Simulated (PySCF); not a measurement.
**OF₂: NMR shifts at several levels of theory**

Aim: compute the NMR shifts of OF₂ (`FOF`) at several levels, and see how far they spread and what each costs.

The runs use PySCF 2.14.0, with density-fitted response routines of our own; the level of theory stands in each step. All values are computed, except where a source is named. Atoms are numbered from 0 throughout.

**What was measured.**

G. L. Stoychev, PhD thesis, Univ. Bonn 2021 (Stoychev, Auer, Izsak, Neese, JCTC 2018, 14, 619) reports, for the gas: ¹⁷O shielding of O1 -493.6 ppm; ¹⁹F shielding of F0, F2 -59.7 ppm.

The results are compared with them further down.

## 1. The molecule as given

3 atoms, charge 0, multiplicity 1; geometry from: MMFF94s.

Bonds of the start (Å): F0–O1 1.42, O1–F2 1.42.

## 2. Optimising the geometry at PBE0-D3(BJ)/def2-SVP

The job: settings as JSON, then the geometry in Å.

```
{"job": {"xc": "PBE0", "basis": "def2-SVP", "d3": "d3bj", "grid": 1, "kind": "geom"}, "charge": 0, "multiplicity": 1}
F     -1.162690    -0.271379    -0.000000
O     -0.000886     0.538933    -0.000000
F      1.163577    -0.267554     0.000000
```

Started as:

```
$ OMP_NUM_THREADS=1 python probes_run.py task.json out
```

This one command runs all jobs of the session in turn.

Output:

```text
step   0  E = -274.16559718  max force = 0.029222
step   1  E = -274.16953996  max force = 0.006127
step   2  E = -274.16975914  max force = 0.002680
step   3  E = -274.16981362  max force = 0.000536
step   4  E = -274.16981441  max force = 0.000233
optimisation converged
```

Run time: 2.2 s. Hardware: 1 thread of Arm Neoverse V1, shared host; peak memory 0.24 GiB.

Relaxation path:

| step | energy from step 0 (eV) | largest force component (eV/Å) |
| --- | --- | --- |
| 0 | 0.0000 | 1.5027 |
| 1 | -0.1073 | 0.3151 |
| 2 | -0.1133 | 0.1378 |
| 3 | -0.1147 | 0.0276 |
| 4 | -0.1148 | 0.0120 |

Distances of close pairs at the start and the end, largest changes first:

| bond | before (Å) | after (Å) | change (Å) |
| --- | --- | --- | --- |
| F0–O1 | 1.416 | 1.379 | -0.038 |
| O1–F2 | 1.416 | 1.379 | -0.037 |

The next job starts from the end point, and lists it.

| at the end point | value |
| --- | --- |
| point group (found at 0.08 Å tolerance) | C2v |
| rotational constants (GHz, main isotopes) | 62.307, 11.259, 9.536 |
| dipole moment (D) | 0.22 |

## 3. Nuclear shieldings: WP04/pcSseg-2

The job: settings as JSON, then the geometry in Å.

```
{"job": {"kind": "nmr", "xc": "WP04", "basis": "pcSseg-2", "pop": false}, "charge": 0, "multiplicity": 1}
F     -1.093230     0.257069    -0.000000
O      0.264053     0.500531     0.000000
F      0.829177    -0.757599     0.000000
```

Level: GIAO WP04/pcSseg-2 NMR shielding, non-relativistic, gas phase.

Output:

```text
coarse grid: 3264 points
cycle   1  E = -279.3759927459  dE =  3.219e-01  |g| = 7.695e-01  |ddm| = 1.212e+00
cycle   2  E = -279.0613502618  dE =  3.146e-01  |g| = 1.617e+00  |ddm| = 6.871e-01
cycle   3  E = -279.4427622885  dE = -3.814e-01  |g| = 2.428e-01  |ddm| = 5.552e-01
cycle   4  E = -279.4526208461  dE = -9.859e-03  |g| = 3.673e-02  |ddm| = 1.168e-01
cycle   5  E = -279.4528417992  dE = -2.210e-04  |g| = 9.032e-03  |ddm| = 1.896e-02
cycle   6  E = -279.4528525198  dE = -1.072e-05  |g| = 5.269e-04  |ddm| = 3.169e-03
cycle   7  E = -279.4528525295  dE = -9.636e-09  |g| = 4.444e-04  |ddm| = 2.977e-04
final grid: 34416 points
cycle   8  E = -279.4396425586  dE = -1.776e-05  |g| = 4.215e-03  |ddm| = 8.468e-03
cycle   9  E = -279.4396276941  dE =  1.486e-05  |g| = 1.055e-02  |ddm| = 4.877e-03
cycle  10  E = -279.4396452831  dE = -1.759e-05  |g| = 5.176e-04  |ddm| = 3.472e-03
cycle  11  E = -279.4396453096  dE = -2.651e-08  |g| = 2.090e-04  |ddm| = 2.326e-04
cycle  12  E = -279.4396453139  dE = -4.330e-09  |g| = 1.280e-04  |ddm| = 1.170e-04
cycle  13  E = -279.4396453165  dE = -2.581e-09  |g| = 1.512e-05  |ddm| = 5.040e-05
cycle  14  E = -279.4396453165  dE = -3.070e-11  |g| = 1.223e-06  |ddm| = 6.095e-06
converged SCF energy = -279.4396453165

GIAO shielding tensors (ppm)
atom      isotropic    diamagn.    paramagn.     s11        s22        s33       span
  0 F      -50.972     470.666    -521.638   -505.224     19.442    332.866    838.090
  1 O     -552.782     378.100    -930.881   -634.404   -570.226   -453.715    180.689
  2 F      -51.218     470.671    -521.888   -506.018     19.154    333.211    839.229
```

It took 2 s on 1 thread of Arm Neoverse V1, shared host; peak memory 0.36 GiB.

The references, computed at this level on geometries of the same kind, shield at (ppm): ¹⁹F CFCl3 177.3, ¹⁷O H2O 314.1. Their shielding less the atom's gives the shift. The references are single molecules in the gas phase, so shifts against H2O, NH3, PH3, H3PO4 or CFCl3 are not on the usual liquid scales and can be off by tens of ppm. Atoms listed in one row are averaged.

| atoms | environment | σ (ppm) | δ (ppm) | measured |
| --- | --- | --- | --- | --- |
| F0, F2 | fluorine bonded to O | -51.1 | 228.4 | -59.7 (σ) |
| O1 | oxygen bonded to 2 F | -552.8 | 866.8 | -493.6 (σ) |

Measured values: gas; G. L. Stoychev, PhD thesis, Univ. Bonn 2021 (Stoychev, Auer, Izsak, Neese, JCTC 2018, 14, 619). (σ) marks an absolute shielding.

## 4. Nuclear shieldings: B97-2/pcSseg-2

The job: settings as JSON, then the geometry in Å.

```
{"job": {"kind": "nmr", "xc": "B97-2", "basis": "pcSseg-2", "pop": false}, "charge": 0, "multiplicity": 1}
F     -1.093230     0.257069    -0.000000
O      0.264053     0.500531     0.000000
F      0.829177    -0.757599     0.000000
```

With the program's defaults for keys left out, this is: GIAO B97-2/pcSseg-2 NMR shielding, non-relativistic, gas phase.

Output:

```text
coarse grid: 3264 points
cycle   1  E = -274.6518202513  dE =  3.058e-01  |g| = 5.879e-01  |ddm| = 1.231e+00
cycle   2  E = -274.4990987879  dE =  1.527e-01  |g| = 1.151e+00  |ddm| = 5.184e-01
cycle   3  E = -274.6985952887  dE = -1.995e-01  |g| = 1.280e-01  |ddm| = 3.923e-01
cycle   4  E = -274.7010356521  dE = -2.440e-03  |g| = 2.144e-02  |ddm| = 5.254e-02
cycle   5  E = -274.7010907479  dE = -5.510e-05  |g| = 5.522e-03  |ddm| = 8.204e-03
cycle   6  E = -274.7010955279  dE = -4.780e-06  |g| = 5.082e-04  |ddm| = 2.894e-03
final grid: 34416 points
cycle   7  E = -274.6931391727  dE = -6.887e-06  |g| = 1.397e-02  |ddm| = 1.118e-02
cycle   8  E = -274.6930309807  dE =  1.082e-04  |g| = 2.991e-02  |ddm| = 1.354e-02
cycle   9  E = -274.6931666375  dE = -1.357e-04  |g| = 1.376e-03  |ddm| = 9.779e-03
cycle  10  E = -274.6931669552  dE = -3.177e-07  |g| = 1.350e-04  |ddm| = 6.502e-04
cycle  11  E = -274.6931669568  dE = -1.584e-09  |g| = 8.606e-05  |ddm| = 7.425e-05
cycle  12  E = -274.6931669579  dE = -1.110e-09  |g| = 1.927e-05  |ddm| = 3.800e-05
cycle  13  E = -274.6931669580  dE = -5.912e-11  |g| = 1.379e-06  |ddm| = 7.682e-06
converged SCF energy = -274.6931669580

GIAO shielding tensors (ppm)
atom      isotropic    diamagn.    paramagn.     s11        s22        s33       span
  0 F       -4.186     467.928    -472.113   -440.609     79.546    348.507    789.116
  1 O     -472.321     375.433    -847.754   -559.155   -476.002   -381.807    177.348
  2 F       -4.422     467.931    -472.353   -441.408     79.351    348.791    790.198
```

It took 2 s on 1 thread of Arm Neoverse V1, shared host; peak memory 0.36 GiB.

Key values: δ F0 181.7, O1 798.6 ppm (means over like atoms).

## 5. Nuclear shieldings: BHandHLYP/pcSseg-2

The job: settings as JSON, then the geometry in Å.

```
{"job": {"kind": "nmr", "xc": "BHandHLYP", "basis": "pcSseg-2", "pop": false}, "charge": 0, "multiplicity": 1}
F     -1.093230     0.257069    -0.000000
O      0.264053     0.500531     0.000000
F      0.829177    -0.757599     0.000000
```

Level: GIAO BHandHLYP/pcSseg-2 NMR shielding, non-relativistic, gas phase.

Output:

```text
coarse grid: 3264 points
cycle   1  E = -274.5939495453  dE =  2.414e-01  |g| = 6.435e-01  |ddm| = 1.242e+00
cycle   2  E = -274.5331702243  dE =  6.078e-02  |g| = 9.262e-01  |ddm| = 4.906e-01
cycle   3  E = -274.6578154968  dE = -1.246e-01  |g| = 9.781e-02  |ddm| = 3.028e-01
cycle   4  E = -274.6591494309  dE = -1.334e-03  |g| = 2.595e-02  |ddm| = 4.227e-02
cycle   5  E = -274.6592544738  dE = -1.050e-04  |g| = 5.965e-03  |ddm| = 1.180e-02
cycle   6  E = -274.6592632584  dE = -8.785e-06  |g| = 1.107e-03  |ddm| = 4.122e-03
final grid: 34416 points
cycle   7  E = -274.6521696932  dE = -5.438e-06  |g| = 1.215e-03  |ddm| = 4.299e-03
cycle   8  E = -274.6521697842  dE = -9.108e-08  |g| = 1.391e-03  |ddm| = 9.953e-04
cycle   9  E = -274.6521700358  dE = -2.515e-07  |g| = 2.540e-04  |ddm| = 4.698e-04
cycle  10  E = -274.6521700539  dE = -1.813e-08  |g| = 1.423e-04  |ddm| = 2.070e-04
cycle  11  E = -274.6521700582  dE = -4.328e-09  |g| = 1.866e-05  |ddm| = 8.722e-05
cycle  12  E = -274.6521700584  dE = -1.389e-10  |g| = 5.227e-06  |ddm| = 2.189e-05
converged SCF energy = -274.6521700584

GIAO shielding tensors (ppm)
atom      isotropic    diamagn.    paramagn.     s11        s22        s33       span
  0 F       14.603     467.348    -452.744   -441.775    103.747    381.838    823.613
  1 O     -440.762     373.842    -814.604   -559.666   -414.130   -348.489    211.176
  2 F       14.357     467.350    -452.993   -442.525    103.528    382.069    824.595
```

Run time: 1.9 s. Hardware: 1 thread of Arm Neoverse V1, shared host; peak memory 0.36 GiB.

In short: δ F0 187.5, O1 767.4 ppm (means over like atoms).

## 6. Shielding tensors: CAM-B3LYP/pcSseg-2

The job: settings as JSON, then the geometry in Å.

```
{"job": {"kind": "nmr", "xc": "CAM-B3LYP", "basis": "pcSseg-2", "pop": false}, "charge": 0, "multiplicity": 1}
F     -1.093230     0.257069    -0.000000
O      0.264053     0.500531     0.000000
F      0.829177    -0.757599     0.000000
```

Method: GIAO CAM-B3LYP/pcSseg-2 NMR shielding, non-relativistic, gas phase.

Output:

```text
coarse grid: 3264 points
cycle   1  E = -274.6655356239  dE =  2.485e-01  |g| = 6.348e-01  |ddm| = 1.236e+00
cycle   2  E = -274.5849937120  dE =  8.054e-02  |g| = 9.945e-01  |ddm| = 4.791e-01
cycle   3  E = -274.7247423368  dE = -1.397e-01  |g| = 1.271e-01  |ddm| = 3.176e-01
cycle   4  E = -274.7268480339  dE = -2.106e-03  |g| = 2.206e-02  |ddm| = 4.499e-02
cycle   5  E = -274.7269112564  dE = -6.322e-05  |g| = 6.373e-03  |ddm| = 9.296e-03
cycle   6  E = -274.7269188552  dE = -7.599e-06  |g| = 7.618e-04  |ddm| = 3.837e-03
final grid: 34416 points
cycle   7  E = -274.7161982119  dE = -8.835e-06  |g| = 1.086e-03  |ddm| = 5.322e-03
cycle   8  E = -274.7161984485  dE = -2.366e-07  |g| = 5.838e-04  |ddm| = 9.272e-04
cycle   9  E = -274.7161984979  dE = -4.946e-08  |g| = 2.248e-04  |ddm| = 3.078e-04
cycle  10  E = -274.7161985065  dE = -8.557e-09  |g| = 1.709e-04  |ddm| = 1.627e-04
cycle  11  E = -274.7161985115  dE = -5.025e-09  |g| = 2.552e-05  |ddm| = 7.331e-05
cycle  12  E = -274.7161985118  dE = -2.973e-10  |g| = 1.095e-05  |ddm| = 3.296e-05
converged SCF energy = -274.7161985118

GIAO shielding tensors (ppm)
atom      isotropic    diamagn.    paramagn.     s11        s22        s33       span
  0 F       -7.178     467.768    -474.946   -459.772     83.372    354.868    814.640
  1 O     -478.172     374.380    -852.552   -578.653   -474.491   -381.372    197.282
  2 F       -7.414     467.771    -475.185   -460.567     83.188    355.136    815.703
```

It took 2.5 s on 1 thread of Arm Neoverse V1, shared host; peak memory 0.36 GiB.

This run: δ F0 193.3, O1 807.9 ppm (means over like atoms).

## 7. Shielding tensors: wB97X-D/pcSseg-2

The job: settings as JSON, then the geometry in Å.

```
{"job": {"kind": "nmr", "xc": "wB97X-D", "basis": "pcSseg-2", "pop": false}, "charge": 0, "multiplicity": 1}
F     -1.093230     0.257069    -0.000000
O      0.264053     0.500531     0.000000
F      0.829177    -0.757599     0.000000
```

Method: GIAO wB97X-D/pcSseg-2 NMR shielding, non-relativistic, gas phase.

Output:

```text
coarse grid: 3264 points
cycle   1  E = -274.6427454326  dE =  2.223e-01  |g| = 6.434e-01  |ddm| = 1.222e+00
cycle   2  E = -274.5889564411  dE =  5.379e-02  |g| = 9.136e-01  |ddm| = 4.558e-01
cycle   3  E = -274.7051880932  dE = -1.162e-01  |g| = 1.239e-01  |ddm| = 2.862e-01
cycle   4  E = -274.7072022477  dE = -2.014e-03  |g| = 2.065e-02  |ddm| = 4.245e-02
cycle   5  E = -274.7072659388  dE = -6.369e-05  |g| = 6.330e-03  |ddm| = 9.846e-03
cycle   6  E = -274.7072743556  dE = -8.417e-06  |g| = 1.655e-03  |ddm| = 4.391e-03
final grid: 34416 points
cycle   7  E = -274.6993065554  dE = -4.170e-05  |g| = 1.373e-02  |ddm| = 1.570e-02
cycle   8  E = -274.6992700115  dE =  3.654e-05  |g| = 2.111e-02  |ddm| = 9.766e-03
cycle   9  E = -274.6993317167  dE = -6.171e-05  |g| = 1.229e-03  |ddm| = 6.227e-03
cycle  10  E = -274.6993319422  dE = -2.255e-07  |g| = 3.690e-04  |ddm| = 5.532e-04
cycle  11  E = -274.6993319612  dE = -1.906e-08  |g| = 1.913e-04  |ddm| = 2.006e-04
cycle  12  E = -274.6993319676  dE = -6.359e-09  |g| = 2.536e-05  |ddm| = 8.682e-05
cycle  13  E = -274.6993319679  dE = -3.479e-10  |g| = 5.886e-06  |ddm| = 3.374e-05
converged SCF energy = -274.6993319679

GIAO shielding tensors (ppm)
atom      isotropic    diamagn.    paramagn.     s11        s22        s33       span
  0 F       -3.120     467.496    -470.616   -448.395     82.966    356.068    804.462
  1 O     -468.288     375.465    -843.753   -565.484   -465.565   -373.814    191.670
  2 F       -3.298     467.501    -470.799   -449.145     82.887    356.364    805.509
```

It took 2.4 s on 1 thread of Arm Neoverse V1, shared host; peak memory 0.36 GiB.

In short: δ F0 189.6, O1 795.1 ppm (means over like atoms).

## 8. Nuclear shieldings: LC-wPBE/pcSseg-2

The job: settings as JSON, then the geometry in Å.

```
{"job": {"kind": "nmr", "xc": "LC-wPBE", "basis": "pcSseg-2", "pop": false}, "charge": 0, "multiplicity": 1}
F     -1.093230     0.257069    -0.000000
O      0.264053     0.500531     0.000000
F      0.829177    -0.757599     0.000000
```

Method: GIAO LC-wPBE/pcSseg-2 NMR shielding, non-relativistic, gas phase.

Output:

```text
coarse grid: 3264 points
cycle   1  E = -274.5659705783  dE =  2.000e-01  |g| = 6.767e-01  |ddm| = 1.225e+00
cycle   2  E = -274.5362103910  dE =  2.976e-02  |g| = 8.622e-01  |ddm| = 4.458e-01
cycle   3  E = -274.6360210125  dE = -9.981e-02  |g| = 1.320e-01  |ddm| = 2.644e-01
cycle   4  E = -274.6382178222  dE = -2.197e-03  |g| = 2.039e-02  |ddm| = 4.234e-02
cycle   5  E = -274.6382876172  dE = -6.980e-05  |g| = 6.181e-03  |ddm| = 1.066e-02
cycle   6  E = -274.6382969428  dE = -9.326e-06  |g| = 1.140e-03  |ddm| = 4.878e-03
final grid: 34416 points
cycle   7  E = -274.6317046983  dE = -5.926e-05  |g| = 6.115e-03  |ddm| = 1.476e-02
cycle   8  E = -274.6317015125  dE =  3.186e-06  |g| = 8.167e-03  |ddm| = 4.159e-03
cycle   9  E = -274.6317098876  dE = -8.375e-06  |g| = 8.045e-04  |ddm| = 2.285e-03
cycle  10  E = -274.6317099981  dE = -1.105e-07  |g| = 2.644e-04  |ddm| = 4.408e-04
cycle  11  E = -274.6317100158  dE = -1.772e-08  |g| = 4.556e-05  |ddm| = 1.611e-04
cycle  12  E = -274.6317100173  dE = -1.472e-09  |g| = 1.923e-05  |ddm| = 6.458e-05
cycle  13  E = -274.6317100174  dE = -1.586e-10  |g| = 1.256e-05  |ddm| = 2.285e-05
converged SCF energy = -274.6317100174

GIAO shielding tensors (ppm)
atom      isotropic    diamagn.    paramagn.     s11        s22        s33       span
  0 F        6.102     467.547    -461.445   -431.741     92.602    357.447    789.188
  1 O     -453.746     375.184    -828.930   -558.985   -448.034   -354.219    204.766
  2 F        5.848     467.550    -461.702   -432.584     92.407    357.721    790.305
```

It took 3.5 s on 1 thread of Arm Neoverse V1, shared host; peak memory 0.36 GiB.

In short: δ F0 197.7, O1 786.4 ppm (means over like atoms).

## 9. Shielding tensors: PBE0/STO-3G

The job: settings as JSON, then the geometry in Å.

```
{"job": {"kind": "nmr", "xc": "PBE0", "basis": "STO-3G", "pop": true}, "charge": 0, "multiplicity": 1}
F     -1.093230     0.257069    -0.000000
O      0.264053     0.500531     0.000000
F      0.829177    -0.757599     0.000000
```

With the program's defaults for keys left out, this is: GIAO PBE0/STO-3G NMR shielding, non-relativistic, gas phase.

Output:

```text
coarse grid: 3264 points
cycle   1  E = -270.6075971564  dE =  1.694e-01  |g| = 3.643e-01  |ddm| = 2.487e+00
cycle   2  E = -270.5733632799  dE =  3.423e-02  |g| = 4.937e-01  |ddm| = 9.400e-01
cycle   3  E = -270.6510881395  dE = -7.772e-02  |g| = 2.015e-02  |ddm| = 5.598e-01
cycle   4  E = -270.6512191780  dE = -1.310e-04  |g| = 4.196e-04  |ddm| = 2.336e-02
cycle   5  E = -270.6512193210  dE = -1.430e-07  |g| = 7.044e-05  |ddm| = 1.224e-03
final grid: 34416 points
cycle   6  E = -270.6147668369  dE = -3.925e-07  |g| = 1.630e-03  |ddm| = 4.287e-03
cycle   7  E = -270.6147659430  dE =  8.938e-07  |g| = 2.341e-03  |ddm| = 4.275e-03
cycle   8  E = -270.6147676724  dE = -1.729e-06  |g| = 1.219e-05  |ddm| = 2.542e-03
cycle   9  E = -270.6147676725  dE = -7.799e-11  |g| = 2.639e-06  |ddm| = 2.673e-05
converged SCF energy = -270.6147676725

GIAO shielding tensors (ppm)
atom      isotropic    diamagn.    paramagn.     s11        s22        s33       span
  0 F      145.913     459.340    -313.427    -96.165    120.949    412.955    509.121
  1 O      -42.499     384.030    -426.530    -64.229    -51.239    -12.030     52.199
  2 F      145.553     459.344    -313.792    -96.875    120.391    413.142    510.017
```

Run time: 0.5 s. Hardware: 1 thread of Arm Neoverse V1, shared host; peak memory 0.36 GiB.

This run: δ F0 158.7, O1 384.2 ppm (means over like atoms).

## 10. NMR shieldings: PBE0/6-31G

The job: settings as JSON, then the geometry in Å.

```
{"job": {"kind": "nmr", "xc": "PBE0", "basis": "6-31G", "pop": true}, "charge": 0, "multiplicity": 1}
F     -1.093230     0.257069    -0.000000
O      0.264053     0.500531     0.000000
F      0.829177    -0.757599     0.000000
```

Level: GIAO PBE0/6-31G NMR shielding, non-relativistic, gas phase.

Output:

```text
coarse grid: 3264 points
cycle   1  E = -274.2626868867  dE =  3.501e-01  |g| = 5.405e-01  |ddm| = 1.912e+00
cycle   2  E = -274.0759621073  dE =  1.867e-01  |g| = 1.183e+00  |ddm| = 9.619e-01
cycle   3  E = -274.3225729330  dE = -2.466e-01  |g| = 1.753e-02  |ddm| = 6.501e-01
cycle   4  E = -274.3226289517  dE = -5.602e-05  |g| = 3.989e-03  |ddm| = 1.937e-02
cycle   5  E = -274.3226317556  dE = -2.804e-06  |g| = 5.058e-04  |ddm| = 2.350e-03
final grid: 34416 points
cycle   6  E = -274.3243106840  dE = -3.461e-06  |g| = 2.184e-03  |ddm| = 5.314e-03
cycle   7  E = -274.3243081028  dE =  2.581e-06  |g| = 4.364e-03  |ddm| = 3.804e-03
cycle   8  E = -274.3243115630  dE = -3.460e-06  |g| = 3.975e-04  |ddm| = 2.578e-03
cycle   9  E = -274.3243115863  dE = -2.325e-08  |g| = 4.422e-05  |ddm| = 2.312e-04
cycle  10  E = -274.3243115862  dE =  5.741e-11  |g| = 4.892e-05  |ddm| = 5.746e-05
cycle  11  E = -274.3243115866  dE = -4.192e-10  |g| = 9.455e-07  |ddm| = 3.145e-05
converged SCF energy = -274.3243115866

GIAO shielding tensors (ppm)
atom      isotropic    diamagn.    paramagn.     s11        s22        s33       span
  0 F        0.047     465.552    -465.504   -438.073     77.035    361.180    799.253
  1 O     -419.378     376.363    -795.742   -464.231   -444.492   -349.412    114.820
  2 F       -0.232     465.549    -465.782   -438.943     76.813    361.433    800.375
```

Wall time 0.91 s (1 thread of Arm Neoverse V1, shared host); peak memory 0.36 GiB.

In short: δ F0 177.5, O1 737.9 ppm (means over like atoms).

## 11. Nuclear shieldings: PBE0/6-31G*

The job: settings as JSON, then the geometry in Å.

```
{"job": {"kind": "nmr", "xc": "PBE0", "basis": "6-31G*", "pop": true}, "charge": 0, "multiplicity": 1}
F     -1.093230     0.257069    -0.000000
O      0.264053     0.500531     0.000000
F      0.829177    -0.757599     0.000000
```

Level: GIAO PBE0/6-31G* NMR shielding, non-relativistic, gas phase.

Output:

```text
coarse grid: 3264 points
cycle   1  E = -274.3253867422  dE =  2.818e-01  |g| = 5.660e-01  |ddm| = 1.927e+00
cycle   2  E = -274.1705368499  dE =  1.548e-01  |g| = 1.120e+00  |ddm| = 8.071e-01
cycle   3  E = -274.3791343245  dE = -2.086e-01  |g| = 7.400e-02  |ddm| = 5.863e-01
cycle   4  E = -274.3801107780  dE = -9.765e-04  |g| = 1.120e-02  |ddm| = 5.270e-02
cycle   5  E = -274.3801306094  dE = -1.983e-05  |g| = 2.366e-03  |ddm| = 5.826e-03
cycle   6  E = -274.3801316370  dE = -1.028e-06  |g| = 2.945e-04  |ddm| = 1.676e-03
final grid: 34416 points
cycle   7  E = -274.3818686898  dE = -4.215e-06  |g| = 2.258e-03  |ddm| = 6.606e-03
cycle   8  E = -274.3818669216  dE =  1.768e-06  |g| = 3.898e-03  |ddm| = 3.433e-03
cycle   9  E = -274.3818695752  dE = -2.654e-06  |g| = 6.494e-04  |ddm| = 2.281e-03
cycle  10  E = -274.3818696375  dE = -6.231e-08  |g| = 3.448e-05  |ddm| = 3.353e-04
cycle  11  E = -274.3818696377  dE = -1.243e-10  |g| = 2.586e-05  |ddm| = 3.427e-05
converged SCF energy = -274.3818696377

GIAO shielding tensors (ppm)
atom      isotropic    diamagn.    paramagn.     s11        s22        s33       span
  0 F       40.644     465.758    -425.114   -361.956    117.829    366.061    728.017
  1 O     -373.312     372.595    -745.907   -443.841   -368.351   -307.745    136.096
  2 F       40.402     465.758    -425.357   -362.741    117.620    366.326    729.067
```

It took 1.1 s on 1 thread of Arm Neoverse V1, shared host; peak memory 0.36 GiB.

This run: δ F0 158.4, O1 697.5 ppm (means over like atoms).

[end of part 1 of 2]
